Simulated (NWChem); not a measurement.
# TDA-PBE0/def2-SVP run of C6H6 (fulvene)

We compute the excited states of C6H6 (fulvene). 

The results are computed with NWChem 7.3.0.

1 further run of the same task is left out (set aside as unsound or not needed).

**Measured values to compare with.**

NIST CCCBDB quotes, for the gas: dipole moment 0.42 D.

How close the calculation comes is told below.

### 1 The structure to begin with

The species is C6H6 (12 atoms), meant as a singlet with charge 0. SMILES: `C=C1C=CC=C1`. The coordinates come from a PBE0-D4/def2-TZVP relaxation.

Bond lengths: C1–C2 1.336 Å, C2–C3 1.465 Å, C3–C4 1.346 Å, C4–C5 1.466 Å, C2–C6 1.465 Å, C5–C6 1.346 Å, C1–H7 1.084 Å, C1–H8 1.084 Å, C3–H9 1.081 Å, C4–H10 1.082 Å, C5–H11 1.082 Å, C6–H12 1.081 Å. Some angles: C1–C2–C3 126.8°, C1–C2–C6 126.8°, C3–C2–C6 106.3°, C2–C3–C4 107.8°, C3–C4–C5 109.0°, C4–C5–C6 109.0°, C2–C6–C5 107.8°, C2–C1–H7 121.3°, C2–C1–H8 121.3°, C2–C3–H9 124.6°.

### 2 The excited states at TDA-PBE0/def2-SVP

File c6h6.nw:

```
START c6h6
TITLE "C6H6"
memory 2200 mb

GEOMETRY units au noautosym nocenter noautoz
 C     -1.54598494    -3.01902646     1.71322570
 C     -0.51003708    -1.01629471     0.57731133
 C      1.23380219     0.81333812     1.70566680
 C      1.82320777     2.52750869    -0.07880158
 C      0.49416338     1.88481284    -2.42395170
 C     -0.89119484    -0.21429494    -2.04411675
 H     -2.82211699    -4.27040310     0.71148189
 H     -1.14404020    -3.45857675     3.67381656
 H      1.89426147     0.74568593     3.63658895
 H      3.07061598     4.13150823     0.14475302
 H      0.62965674     2.95099632    -4.16287768
 H     -2.08701353    -1.17956705    -3.38884586
END

BASIS spherical bse
 * library def2-SVP
END

DFT
 xc pbe0
 grid fine
 convergence energy 1e-08
 maxiter 100
 mulliken
 noprint "final vectors analysis"
END

TDDFT
 cis
 nroots 4
 notriplet
END

TASK tddft energy
```

Launch:

```console
$ nwchem c6h6.nw > c6h6.out
```

The program printed:

```text
[...]
          Wavefunction type:  closed shell.
          No. of atoms     :    12
          No. of electrons :    42
[...]
          Charge           :     0
          Spin multiplicity:     1
[...]
          AO basis - number of functions:   114
[...]
              XC Information
              --------------
                         PBE0 Method XC Functional
                     Hartree-Fock (Exact) Exchange  0.250
          PerdewBurkeErnzerhof Exchange Functional  0.750
            Perdew 1991 LDA Correlation Functional  1.000 local
           PerdewBurkeErnz. Correlation Functional  1.000 non-local
[...]
 d= 0,ls=0.0,diis     1   -231.6968589616 -4.33D+02  6.40D-03  3.45D-01     1.9
[...]
 d= 0,ls=0.0,diis    10   -231.7425717740 -7.91D-09  4.95D-07  3.04D-09    16.0
         Total DFT energy =     -231.742571774048
      One electron energy =     -710.157545635441
           Coulomb energy =      311.192645711155
    Exchange-Corr. energy =      -34.441218784369
 Nuclear repulsion energy =      201.663546934607
[...]
      Total Density - Mulliken Population Analysis
     ---------------------------------------------
    Atom       Charge   Shell Charges
 -----------   ------   -------------------------------------------------------
    1 C    6     6.03   1.99  0.91  0.25  2.04  0.81  0.03
    2 C    6     6.08   1.99  0.93  0.17  2.08  0.86  0.05
    3 C    6     6.00   1.99  0.90  0.29  2.09  0.69  0.03
    4 C    6     6.02   1.99  0.91  0.29  2.07  0.73  0.04
    5 C    6     6.02   1.99  0.91  0.29  2.07  0.73  0.04
    6 C    6     6.00   1.99  0.90  0.29  2.09  0.69  0.03
    7 H    1     0.95   0.74  0.18  0.02
    8 H    1     0.95   0.74  0.18  0.02
    9 H    1     0.99   0.75  0.21  0.02
   10 H    1     0.98   0.75  0.21  0.02
[...]
  Root   1 singlet a              0.132019616 a.u.                3.5924 eV
[...]
     Dipole Oscillator Strength                    0.0167707481
[...]
     Total Oscillator Strength                     0.0167715747
[...]
  Root   2 singlet a              0.217451348 a.u.                5.9172 eV
[...]
  Root   3 singlet a              0.228357159 a.u.                6.2139 eV
[...]
     Dipole Oscillator Strength                    0.0000002438
[...]
     Total Oscillator Strength                     0.0000003282
[...]
  Root   4 singlet a              0.256445469 a.u.                6.9782 eV
[...]
     Dipole Oscillator Strength                    0.0010717275
[...]
     Total Oscillator Strength                     0.0010718586
[...]
```

Wall time 78 s (1 thread of AMD EPYC 9R45 (Zen 5), shared host); peak memory 0.12 GiB.

The roots found:

```tsv
excited state	energy (eV)	strength	label
1	3.592	0.0168	singlet a
2	5.917	0.4650	singlet a
3	6.214	0.0000	singlet a
4	6.978	0.0011	singlet a
```

### 3 Results

Level: TDA-PBE0/def2-SVP.

| quantity | value |
| --- | --- |
| ground-state or mean-field energy | -231.74257 Eh |
| dipole moment (of the density that the program reports) | 0.66 D |
| lowest singlet excitation energy | 3.59 eV |

The brightest of the 4 transitions from the ground state lies at 5.92 eV (210 nm, f = 0.465); the lowest, at 3.59 eV, has f = 0.017. Mulliken charges run from -0.08 on C2 to +0.05 on H7; they depend strongly on the basis. Experiment gives 0.42 D for the dipole moment (NIST CCCBDB), so the computed value is 0.24 D (58 %) too high.
